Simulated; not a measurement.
# The chlorine atom (doublet): density functionals in def2-TZVPD, part 2 of 2

Gaussian basis; def2-TZVPD, all electrons in the functionals, frozen cores in the correlation of double hybrids and RPA. The steps go on from the part before.

**15. wB97M-V (unrestricted)**

in.yaml

```yaml
crystal:
  periodic: [false, false, false]
  atoms:
    - {symbol: Cl, position_ang: [0.000000, 0.000000, 0.000000]}
basis:
  gaussian: {orbitals: def2-TZVPD}
magnetization: {spin_polarized: true, initial_magnetization: 1}
hamiltonian: {xc: {name: wB97M-V}}
output: {orbitals: {seedname: orbitals}}
```

The run is started by

```console
> dft run in.yaml --threads 1 --pin off --events-out ev --progress --plain --max-ram 2393MiB
```

What it wrote:

```text
Functional definition: wB97M-V
  name "wB97M-V"
  cite "Mardirossian & Head-Gordon, J. Chem. Phys. 144, 214110 (2016) doi:10.1063/1.4952647"
  cite "Becke, J. Chem. Phys. 107, 8554 (1997) doi:10.1063/1.475007"
  cite "Vydrov & Van Voorhis, J. Chem. Phys. 133, 244103 (2010) doi:10.1063/1.3521275"
  # Of w^i u^j: cxij and so on, Table III.
  parameter omega = 0.3/bohr
  parameter cx = 0.15
  parameter cx01 = 1.007
  parameter cx10 = 0.259
  parameter css00 = 0.443
  parameter css04 = -1.437
  parameter css10 = -4.535
  parameter css20 = -3.390
  parameter css43 = 4.278
  parameter cos00 = 1.000
  parameter cos10 = 1.358
  parameter cos20 = 2.924
  parameter cos21 = -8.812
  parameter cos60 = -1.390
  parameter cos61 = 9.142
  parameter b = 6.0
  parameter c = 0.01
  gx(w, u) = 1 - cx + cx01*u + cx10*w
  gss(w, u) = css00 + css04*u^4 + css10*w + css20*w^2 + css43*w^4*u^3
  gos(w, u) = cos00 + cos10*w + (cos20 + cos21*u)*w^2 + (cos60 + cos61*u)*w^6
  exchange = spin_sum(e_x_unif_sr(omega)*gx(b97_w, b97_u_x)) + cx*exact_x_sr(omega) + exact_x_lr(omega)
  correlation = spin_sum(e_c_pw_mod_same_spin*gss(b97_w, b97_u_same))
      + integral(e_c_pw_mod_opposite_spin*gos(b97_w_opposite, b97_u_opposite)) + vv10(b, c)
280 factors; their error is unknown
60 factors; integrals over basis functions are off by at most 9.2e-5 eV
mean field evaluation 1: about -12520.5842 eV, gradient 3.9e0 eV
mean field evaluation 2: about -12520.6489 eV, gradient 6.5e-1 eV
mean field evaluation 4: about -12520.6520 eV, gradient 6.8e-2 eV
mean field evaluation 8: about -12520.6686 eV, gradient 1.4e-3 eV
mean field -12520.66859700 eV, -460.1260841259 hartree, gradient 2.5e-5 eV, S^2 0.752221; 0 other end points of the search recorded, 0 dependent functions left out
reference -12520.66865244 eV, -460.1260861630 hartree; 9, 8 occupied and 37, 38 virtual orbitals, 280 factors
Total energy: -12520.66865244 eV, -460.1260861630 hartree
```

It took 0.78 s on 1 thread of AMD EPYC 9R14, shared host.

From the report: ⟨S²⟩ of the determinant 0.752 (pure doublet: 0.75).

**16. HSE06 (unrestricted)**

in.yaml, as its differences from that of step 15:

```diff
@@ -7,3 +7,2 @@
 magnetization: {spin_polarized: true, initial_magnetization: 1}
-hamiltonian: {xc: {name: wB97M-V}}
-output: {orbitals: {seedname: orbitals}}
+hamiltonian: {xc: {name: HSE06}}
```

The command is unchanged.

What it wrote:

```text
Functional definition: HSE06
  name "HSE06"
  cite "Heyd, Scuseria & Ernzerhof, J. Chem. Phys. 118, 8207 (2003) doi:10.1063/1.1564060"
  cite "Krukau, Vydrov, Izmaylov & Scuseria, J. Chem. Phys. 125, 224106 (2006) doi:10.1063/1.2404663"
  cite "Heyd & Scuseria, J. Chem. Phys. 120, 7274 (2004) doi:10.1063/1.1668634"
  cite "Ernzerhof & Perdew, J. Chem. Phys. 109, 3313 (1998) doi:10.1063/1.476928"
  cite "Perdew, Burke & Ernzerhof, Phys. Rev. Lett. 77, 3865 (1996) doi:10.1103/PhysRevLett.77.3865"
  parent pbe
  parameter a = 0.25
  parameter omega = 0.11/bohr
  # The whole range is PBE's own exchange, as in plane waves. The composition of these papers is wPBEh.
  exchange = pbe_x - a*pbe_x_sr(omega) + a*exact_x_sr(omega)
  correlation = pbe_c
308 factors; their error is unknown
21 factors; integrals over basis functions are off by at most 4.7e-4 eV
mean field evaluation 1: about -12516.8239 eV, gradient 4.7e0 eV
mean field evaluation 2: about -12516.9302 eV, gradient 1.6e0 eV
mean field evaluation 4: about -12516.9406 eV, gradient 7.0e-2 eV
mean field evaluation 8: about -12516.9698 eV, gradient 1.9e-3 eV
mean field -12516.96980667 eV, -459.9901560881 hartree, gradient 7.5e-6 eV, S^2 0.754133; 0 other end points of the search recorded, 0 dependent functions left out
reference -12516.96985161 eV, -459.9901577396 hartree; 9, 8 occupied and 37, 38 virtual orbitals, 308 factors
Total energy: -12516.96985161 eV, -459.9901577396 hartree
```

It took 0.36 s on 1 thread of AMD EPYC 9R14, shared host.

From the report: ⟨S²⟩ of the determinant 0.754 (pure doublet: 0.75).

**17. B2PLYP (unrestricted)**

in.yaml, as its differences from that of step 16:

```diff
@@ -7,2 +7,3 @@
 magnetization: {spin_polarized: true, initial_magnetization: 1}
-hamiltonian: {xc: {name: HSE06}}
+hamiltonian: {xc: {name: B2PLYP}}
+correlation: {electrons: outside_noble_gas}
```

Same command.

What it wrote:

```text
Functional definition: B2PLYP
  name "B2PLYP"
  cite "Grimme, J. Chem. Phys. 124, 034108 (2006) doi:10.1063/1.2148954"
  cite "Becke, Phys. Rev. A 38, 3098 (1988) doi:10.1103/PhysRevA.38.3098"
  cite "Lee, Yang & Parr, Phys. Rev. B 37, 785 (1988) doi:10.1103/PhysRevB.37.785"
  parameter a = 0.53
  parameter c = 0.27
  exchange = (1 - a)*b88_x + a*exact_x
  correlation = (1 - c)*lyp_c + c*(mp2_os + mp2_ss)
266 factors; integrals over basis functions are off by at most 1.7e-4 eV
mean field evaluation 1: about -12516.3150 eV, gradient 4.6e0 eV
mean field evaluation 2: about -12516.3165 eV, gradient 4.6e0 eV
mean field evaluation 4: about -12516.4352 eV, gradient 2.4e-1 eV
mean field evaluation 8: about -12516.4363 eV, gradient 3.2e-3 eV
mean field evaluation 16: about -12516.4363 eV, gradient 5.1e-6 eV
mean field -12516.43633822 eV, -459.9705514843 hartree, gradient 5.1e-6 eV, S^2 0.755426; 0 other end points of the search recorded, 0 dependent functions left out
5 core orbitals not correlated: weight in the atoms' cores, before any rotation towards them, 1.000 or more for the frozen orbitals, at most 0.000 for the correlated occupied ones
reference -12516.43645511 eV, -459.9705557799 hartree; 4, 3 occupied and 37, 38 virtual orbitals, 266 factors
second order -5.19777611 eV of doubles, -0.00000000 eV of singles
Total energy: -12517.83985466 eV, -460.0221297621 hartree
```

It took 0.45 s on 1 thread of AMD EPYC 9R14, shared host.

From the report: ⟨S²⟩ of the determinant 0.755 (pure doublet: 0.75).

**18. PBE-QIDH (unrestricted)**

in.yaml, as its differences from that of step 17:

```diff
@@ -7,3 +7,3 @@
 magnetization: {spin_polarized: true, initial_magnetization: 1}
-hamiltonian: {xc: {name: B2PLYP}}
+hamiltonian: {xc: {name: PBE-QIDH}}
 correlation: {electrons: outside_noble_gas}
```

Same command.

What it wrote:

```text
Functional definition: PBE-QIDH
  name "PBE-QIDH"
  cite "Brémond, Sancho-García, Pérez-Jiménez & Adamo, J. Chem. Phys. 141, 031101 (2014) doi:10.1063/1.4890314"
  cite "Perdew, Burke & Ernzerhof, Phys. Rev. Lett. 77, 3865 (1996) doi:10.1103/PhysRevLett.77.3865"
  parameter a = 3^(-1/3)
  parameter c = 1/3
  exchange = (1 - a)*pbe_x + a*exact_x
  correlation = (1 - c)*pbe_c + c*(mp2_os + mp2_ss)
266 factors; integrals over basis functions are off by at most 1.7e-4 eV
mean field evaluation 1: about -12513.1385 eV, gradient 5.1e0 eV
mean field evaluation 2: about -12513.1403 eV, gradient 5.1e0 eV
mean field evaluation 4: about -12513.2911 eV, gradient 3.2e-1 eV
mean field evaluation 8: about -12513.2930 eV, gradient 6.2e-3 eV
mean field evaluation 16: about -12513.2930 eV, gradient 1.0e-6 eV
mean field -12513.29298948 eV, -459.8550355487 hartree, gradient 1.0e-6 eV, S^2 0.756997; 0 other end points of the search recorded, 0 dependent functions left out
5 core orbitals not correlated: weight in the atoms' cores, before any rotation towards them, 1.000 or more for the frozen orbitals, at most 0.000 for the correlated occupied ones
reference -12513.29300099 eV, -459.8550359719 hartree; 4, 3 occupied and 37, 38 virtual orbitals, 266 factors
second order -4.81289960 eV of doubles, -0.00000000 eV of singles
Total energy: -12514.89730086 eV, -459.9139929046 hartree
```

It took 0.45 s on 1 thread of AMD EPYC 9R14, shared host.

From the report: ⟨S²⟩ of the determinant 0.757 (pure doublet: 0.75).

**19. RPA-PBE**

in.yaml

```yaml
crystal:
  periodic: [false, false, false]
  atoms:
    - {symbol: Cl, position_ang: [0.000000, 0.000000, 0.000000]}
basis:
  gaussian: {orbitals: def2-TZVPD}
magnetization: {spin_polarized: true, initial_magnetization: 1}
hamiltonian: {xc: {name: PBE}}
correlation: {method: rpa, electrons: outside_noble_gas}
```

Launched as before.

What it wrote:

```text
Functional definition: PBE
  name "PBE"
  cite "Perdew, Burke & Ernzerhof, Phys. Rev. Lett. 77, 3865 (1996) doi:10.1103/PhysRevLett.77.3865"
  parent pbe
  parameter kappa = 0.804
  parameter beta = 0.06672455060314922
  exchange = pbe_x(kappa = kappa, mu = beta*pi^2/3)
  correlation = pbe_c(beta = beta)
266 factors; integrals over basis functions are off by at most 1.7e-4 eV
mean field evaluation 1: about -12515.9958 eV, gradient 5.1e0 eV
mean field evaluation 2: about -12515.9958 eV, gradient 5.1e0 eV
mean field evaluation 4: about -12516.1284 eV, gradient 9.3e-1 eV
mean field evaluation 8: about -12516.1309 eV, gradient 2.7e-3 eV
mean field evaluation 16: about -12515.8464 eV, gradient 7.3e0 eV
mean field evaluation 32: about -12516.1307 eV, gradient 2.3e-1 eV
mean field -12516.13085359 eV, -459.9593251314 hartree, gradient 1.9e-6 eV, S^2 0.752998; 5 other end points of the search recorded, 0 dependent functions left out
5 core orbitals not correlated: weight in the atoms' cores, before any rotation towards them, 1.000 or more for the frozen orbitals, at most 0.000 for the correlated occupied ones
reference -12502.73753468 eV, -459.4671297396 hartree; 4, 3 occupied and 37, 38 virtual orbitals, 266 factors
Total energy: -12510.62213300 eV, -459.7568833834 hartree
```

Run time: 0.75 s. Hardware: 1 thread of AMD EPYC 9R14, shared host.

From the report: ⟨S²⟩ of the determinant 0.753 (pure doublet: 0.75).

**20. Side by side**

| functional | energy (eV) | ⟨S²⟩ | time |
| --- | --- | --- | --- |
| SPW92 | -12480.3571 | 0.752 | 0.33 s |
| PBE | -12516.1309 | 0.753 | 0.51 s |
| BLYP | -12521.3587 | 0.753 | 0.51 s |
| revPBE | -12519.0653 | 0.753 | 0.51 s |
| r2SCAN | -12520.4310 | 0.756 | 0.9 s |
| B97M-V | -12517.9606 | 0.754 | 1.4 s |
| PBE0 | -12517.1825 | 0.754 | 0.3 s |
| B3LYP | -12521.8024 | 0.753 | 0.36 s |
| r2SCANh | -12520.4224 | 0.756 | 0.66 s |
| r2SCAN0 | -12520.4133 | 0.756 | 0.63 s |
| BHLYP | -12521.4993 | 0.755 | 0.33 s |
| CAM-B3LYP | -12521.7816 | 0.753 | 0.36 s |
| wB97X-V | -12519.4161 | 0.753 | 0.72 s |
| wB97M-V | -12520.6687 | 0.752 | 0.78 s |
| HSE06 | -12516.9699 | 0.754 | 0.36 s |
| B2PLYP | -12517.8399 | 0.755 | 0.45 s |
| PBE-QIDH | -12514.8973 | 0.757 | 0.45 s |
| RPA-PBE | -12510.6221 | 0.753 | 0.75 s |

Orbital levels of the runs that wrote orbitals: PBE HOMO -8.13, LUMO -7.75 eV; PBE0 HOMO -9.60, LUMO -6.28 eV; wB97M-V HOMO -11.95, LUMO -4.09 eV.

**21. Outcome**

This closing draws on all 2 parts.

| quantity | value |
| --- | --- |
| spread of total energies | 41.4 eV |
| quickest, slowest | PBE0 0.3 s, B97M-V 1.4 s |

What this shows: Total energies of different functionals can't be ranked; only differences within one functional count. These atomic energies are the zero for atomisation energies at the same level.
